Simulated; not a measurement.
# SF+ (quintet): one geometry, many settings

What do other methods and options give for SF+ (quintet) at this geometry, and how long do they take?

Program: an electronic-structure code, Gaussian basis. Level of theory: the settings change from run to run. These are calculated values, not measurements.

9 further runs of the same task are left out: 4 that didn't finish, 5 set aside as unsound or not needed. Runs told in other sessions of the task aren't counted.

### 1 What is computed

The geometry is a PBE0/def2-TZVP stationary point (not a proven minimum) of the parent state, kept for this charge and spin.

2 atoms, charge 1, spin multiplicity 5.

Atoms are counted from 1 here; the program's logs count them from 0.

Bond lengths: F1–S2 1.504 Å.

As a file:

| atom | x (Å) | y (Å) | z (Å) |
| --- | --- | --- | --- |
| F1 | 0.00000 | 0.00000 | 0.00000 |
| S2 | 0.00000 | 0.00000 | 1.50400 |

### 2 CCSDT on UHF/6-31G

The input, in.yaml:

```yaml
crystal:
  periodic: [false, false, false]
  atoms:
    - {symbol: F, position_ang: [0.000000, 0.000000, 0.000000]}
    - {symbol: S, position_ang: [0.000000, 0.000000, 1.504000]}
basis:
  gaussian: {orbitals: 6-31G}
total_charge: 1
magnetization: {spin_polarized: true, initial_magnetization: 4}
correlation: {method: ccsdt, electrons: outside_noble_gas}
accuracy: high
output: {forces: true}
```

On the command line:

```console
$ dft run in.yaml --threads 1 --pin off --events-out ev --progress --plain --max-ram 2393MiB
```

Output:

```text
Functional definition: HF
  name "HF"
  cite "Fock, Z. Phys. 61, 126 (1930) doi:10.1007/BF01340294"
  parent pbe
  exchange = exact_x
  correlation = 0
401 factors; integrals over basis functions are off by at most 3.2e-9 eV
mean field evaluation 1: about -13497.2714 eV, gradient 2.9e1 eV
mean field evaluation 2: about -13497.7393 eV, gradient 2.8e1 eV
mean field evaluation 4: about -13500.8542 eV, gradient 2.6e0 eV
mean field evaluation 8: about -13501.0826 eV, gradient 2.3e-1 eV
mean field evaluation 16: about -13501.0840 eV, gradient 2.9e-8 eV
mean field evaluation 32: about -13501.2016 eV, gradient 1.9e-2 eV
mean field evaluation 64: about -13501.0840 eV, gradient 6.3e-4 eV
mean field evaluation 96: about -13498.0147 eV, gradient 1.8e1 eV
mean field evaluation 128: about -13501.1870 eV, gradient 1.3e0 eV
mean field evaluation 160: about -13493.6849 eV, gradient 3.8e-2 eV
mean field -13501.20592299 eV, -496.1601662239 hartree, gradient 9.4e-8 eV, S^2 6.004391; 7 other end points of the search recorded, 0 dependent functions left out
determinant -13501.20592299 eV, -496.1601662239 hartree, with singles and doubles -13503.97484877 eV, -496.2619223693 hartree
determinant -13501.08400556 eV, -496.1556858409 hartree, with singles and doubles -13504.55498001 eV, -496.2832417993 hartree
determinant -13501.20592299 eV, -496.1601662239 hartree, with singles and doubles -13503.97489259 eV, -496.2619239798 hartree
determinant -13501.08400556 eV, -496.1556858409 hartree, with singles and doubles -13504.55518711 eV, -496.2832494099 hartree
6 core orbitals not correlated: weight in the atoms' cores, before any rotation towards them, 1.000 or more for the frozen orbitals, at most 0.000 for the correlated occupied ones
reference -13501.08400556 eV, -496.1556858409 hartree; 8, 4 occupied and 8, 12 virtual orbitals, 401 factors
second order -3.11578559 eV of doubles, -0.00000000 eV of singles
cycle   1  -3.19185432 eV  change   -7.6e-2 eV  update   6.9e-2
cycle   2  -3.38712683 eV  change   -2.0e-1 eV  update   3.3e-2
cycle   3  -3.50938251 eV  change   -1.2e-1 eV  update   2.5e-2
cycle   4  -3.52957137 eV  change   -2.0e-2 eV  update   1.0e-2
cycle   5  -3.52496713 eV  change    4.6e-3 eV  update   3.7e-3
cycle   6  -3.52602627 eV  change   -1.1e-3 eV  update   1.1e-3
cycle   7  -3.52597481 eV  change    5.1e-5 eV  update   4.0e-4
cycle   8  -3.52575509 eV  change    2.2e-4 eV  update   1.4e-4
cycle   9  -3.52580452 eV  change   -4.9e-5 eV  update   5.7e-5
cycle  10  -3.52582449 eV  change   -2.0e-5 eV  update   2.0e-5
cycle  11  -3.52581545 eV  change    9.0e-6 eV  update   9.0e-6
cycle  12  -3.52581926 eV  change   -3.8e-6 eV  update   3.7e-6
cycle  13  -3.52581870 eV  change    5.7e-7 eV  update   1.7e-6
cycle  14  -3.52582089 eV  change   -2.2e-6 eV  update   7.7e-7
cycle  15  -3.52582144 eV  change   -5.5e-7 eV  update   2.8e-7
cycle  16  -3.52582143 eV  change    1.1e-8 eV  update   1.2e-7
cycle  17  -3.52582135 eV  change    7.8e-8 eV  update   4.9e-8
cycle  18  -3.52582131 eV  change    4.1e-8 eV  update   2.2e-8
cycle  19  -3.52582121 eV  change    1.0e-7 eV  update   5.1e-8
cycle  20  -3.52582113 eV  change    7.7e-8 eV  update   2.7e-8
cycle  21  -3.52582110 eV  change    3.3e-8 eV  update   1.1e-8
cycle  22  -3.52582109 eV  change    7.0e-9 eV  update   4.1e-9
cycle  23  -3.52582109 eV  change  -4.8e-10 eV  update   1.4e-9
the calculation of the forces begins
Total energy: -13504.60982665 eV, -496.2852573761 hartree
Atom 0 at     0.000000     0.000000     0.000000 Å, force    -0.000000     0.000000   -24.780178 eV/Å
Atom 1 at     0.000000     0.000000     1.504000 Å, force     0.000000    -0.000000    24.780178 eV/Å
Dipole moment:    -0.000000     0.000000     0.564006 e Å
```

It took 6.5 s on 1 thread of Arm Neoverse V1, shared host.

From the report: ⟨S²⟩ of the determinant 6.009 (pure quintet: 6.00); correlation -3.5258 eV; T1 0.031; largest double amplitude 0.07.

### 3 CCSD on UHF/6-31G

The input, in.yaml:

```yaml
crystal:
  periodic: [false, false, false]
  atoms:
    - {symbol: F, position_ang: [0.000000, 0.000000, 0.000000]}
    - {symbol: S, position_ang: [0.000000, 0.000000, 1.504000]}
basis:
  gaussian: {orbitals: 6-31G, point_charges: [{charge: -0.50, position_ang: [3.114, 0.146, -0.131]}]}
total_charge: 1
magnetization: {spin_polarized: true, initial_magnetization: 4}
correlation: {method: ccsd, electrons: valence}
scf: {omitted_lower_state_checks: [cluster_reference]}
```

Launched as before.

Output:

```text
Functional definition: HF
  name "HF"
  cite "Fock, Z. Phys. 61, 126 (1930) doi:10.1007/BF01340294"
  parent pbe
  exchange = exact_x
  correlation = 0
these checks for a lower state are left out or cut short: cluster_reference
220 factors; integrals over basis functions are off by at most 1.9e-4 eV
mean field evaluation 1: about -13499.4374 eV, gradient 2.8e1 eV
mean field evaluation 2: about -13499.8734 eV, gradient 2.8e1 eV
mean field evaluation 4: about -13502.9017 eV, gradient 2.7e0 eV
mean field evaluation 8: about -13503.1460 eV, gradient 3.0e-1 eV
mean field evaluation 16: about -13503.2270 eV, gradient 2.0e0 eV
mean field evaluation 32: about -13503.4632 eV, gradient 2.9e-1 eV
mean field evaluation 64: about -13503.3976 eV, gradient 1.9e-1 eV
mean field -13503.46944875 eV, -496.2433492613 hartree, gradient 3.5e-6 eV, S^2 6.004497; 8 other end points of the search recorded, 0 dependent functions left out
6 core orbitals not correlated: weight in the atoms' cores, before any rotation towards them, 1.000 or more for the frozen orbitals, at most 0.000 for the correlated occupied ones
reference -13503.46944875 eV, -496.2433492613 hartree; 8, 4 occupied and 8, 12 virtual orbitals, 220 factors
second order -2.54101160 eV of doubles, -0.00000000 eV of singles
cycle   1  -2.68967557 eV  change   -1.5e-1 eV  update   3.9e-2
cycle   2  -2.77779957 eV  change   -8.8e-2 eV  update   1.5e-2
cycle   3  -2.79463151 eV  change   -1.7e-2 eV  update   1.1e-2
cycle   4  -2.79685671 eV  change   -2.2e-3 eV  update   9.4e-3
cycle   5  -2.79647154 eV  change    3.9e-4 eV  update   9.2e-3
cycle   6  -2.79254830 eV  change    3.9e-3 eV  update   9.2e-3
cycle   7  -2.77220941 eV  change    2.0e-2 eV  update   8.9e-3
cycle   8  -2.75045073 eV  change    2.2e-2 eV  update   6.3e-3
cycle   9  -2.74675422 eV  change    3.7e-3 eV  update   3.7e-3
cycle  10  -2.74037978 eV  change    6.4e-3 eV  update   2.3e-3
cycle  11  -2.73961486 eV  change    7.6e-4 eV  update   1.2e-3
cycle  12  -2.73936862 eV  change    2.5e-4 eV  update   2.9e-4
cycle  13  -2.73942081 eV  change   -5.2e-5 eV  update   1.1e-4
cycle  14  -2.73939819 eV  change    2.3e-5 eV  update   3.4e-5
cycle  15  -2.73945044 eV  change   -5.2e-5 eV  update   1.9e-5
cycle  16  -2.73943533 eV  change    1.5e-5 eV  update   7.7e-6
cycle  17  -2.73944212 eV  change   -6.8e-6 eV  update   3.6e-6
cycle  18  -2.73944513 eV  change   -3.0e-6 eV  update   9.6e-7
Total energy: -13506.20889388 eV, -496.3440220129 hartree
Checks for a lower state left out: cluster_reference
```

Run time: 0.86 s. Hardware: 1 thread of Arm Neoverse V1, shared host.

From the report: ⟨S²⟩ of the determinant 6.004 (pure quintet: 6.00); correlation -2.7394 eV; T1 0.079; largest double amplitude 0.04.

### 4 CCSD(T) on UHF/6-31G

The input, in.yaml:

```yaml
crystal:
  periodic: [false, false, false]
  atoms:
    - {symbol: F, position_ang: [0.000000, 0.000000, 0.000000]}
    - {symbol: S, position_ang: [0.000000, 0.000000, 1.504000]}
basis:
  gaussian: {orbitals: 6-31G}
total_charge: 1
magnetization: {spin_polarized: true, initial_magnetization: 4}
hamiltonian: {pseudopotentials: {relativity: none}}
correlation: {method: ccsd_t, electrons: outside_noble_gas}
scf: {omitted_lower_state_checks: [cluster_reference]}
output: {forces: true}
```

The command is unchanged.

Output:

```text
Functional definition: HF
  name "HF"
  cite "Fock, Z. Phys. 61, 126 (1930) doi:10.1007/BF01340294"
  parent pbe
  exchange = exact_x
  correlation = 0
these checks for a lower state are left out or cut short: cluster_reference
220 factors; integrals over basis functions are off by at most 1.9e-4 eV
mean field evaluation 1: about -13497.3095 eV, gradient 2.9e1 eV
mean field evaluation 2: about -13497.7478 eV, gradient 2.8e1 eV
mean field evaluation 4: about -13500.8548 eV, gradient 2.6e0 eV
mean field evaluation 8: about -13501.0824 eV, gradient 2.3e-1 eV
mean field evaluation 16: about -13498.6809 eV, gradient 2.1e1 eV
mean field evaluation 32: about -13501.2058 eV, gradient 3.4e-4 eV
mean field evaluation 64: about -13501.1389 eV, gradient 3.7e0 eV
mean field -13501.20578901 eV, -496.1601613003 hartree, gradient 3.2e-6 eV, S^2 6.004391; 7 other end points of the search recorded, 0 dependent functions left out
6 core orbitals not correlated: weight in the atoms' cores, before any rotation towards them, 1.000 or more for the frozen orbitals, at most 0.000 for the correlated occupied ones
reference -13501.20578901 eV, -496.1601613003 hartree; 8, 4 occupied and 8, 12 virtual orbitals, 220 factors
second order -2.52381415 eV of doubles, -0.00000000 eV of singles
cycle   1  -2.67299455 eV  change   -1.5e-1 eV  update   3.6e-2
cycle   2  -2.75450301 eV  change   -8.2e-2 eV  update   1.2e-2
cycle   3  -2.76941276 eV  change   -1.5e-2 eV  update   4.7e-3
cycle   4  -2.76879194 eV  change    6.2e-4 eV  update   1.4e-3
cycle   5  -2.76889052 eV  change   -9.9e-5 eV  update   3.9e-4
cycle   6  -2.76894403 eV  change   -5.4e-5 eV  update   1.2e-4
cycle   7  -2.76893691 eV  change    7.1e-6 eV  update   4.5e-5
cycle   8  -2.76893936 eV  change   -2.5e-6 eV  update   1.8e-5
cycle   9  -2.76894059 eV  change   -1.2e-6 eV  update   6.6e-6
cycle  10  -2.76894080 eV  change   -2.0e-7 eV  update   2.2e-6
cycle  11  -2.76894051 eV  change    2.9e-7 eV  update   8.7e-7
cycle  12  -2.76894047 eV  change    3.8e-8 eV  update   3.1e-7
cycle  13  -2.76894041 eV  change    6.1e-8 eV  update   9.1e-8
perturbative correction -0.02758823 eV, -0.0010138488 hartree
the calculation of the forces begins
Total energy: -13504.00231766 eV, -496.2629318323 hartree
Atom 0 at     0.000000     0.000000     0.000000 Å, force    -0.000000     0.000000   -32.551372 eV/Å
Atom 1 at     0.000000     0.000000     1.504000 Å, force    -0.000000    -0.000000    32.551372 eV/Å
Dipole moment:    -0.000000     0.000000    -0.099099 e Å
Checks for a lower state left out: cluster_reference
```

It took 0.93 s on 1 thread of Arm Neoverse V1, shared host.

From the report: ⟨S²⟩ of the determinant 6.004 (pure quintet: 6.00); correlation -2.7965 eV; T1 0.009; largest double amplitude 0.04.

(Continued in part 2 of 2.)
